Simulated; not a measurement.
According to plane-wave PAW PBE+D3(BJ), W in the bcc (W type) structure (Im-3m) relaxes to a = 3.159 Å.

Electronic character: metallic (no gap).

Measured, for comparison: a (Å) 3.160 [static lattice; 0 K; as given in Daniel Mejia-Rodriguez, S. B. Trickey, Physical review. B. (2018), arXiv:1807.09216] against 3.159. The calculation is for a static lattice.

Symmetry was held in the PBE+D3(BJ) relaxation. The run is not spin-polarised. The pairwise dispersion correction was not fitted to metals. Spin–orbit coupling is left out wherever it is not named.

Potentials: the later of the program's two PAW sets.
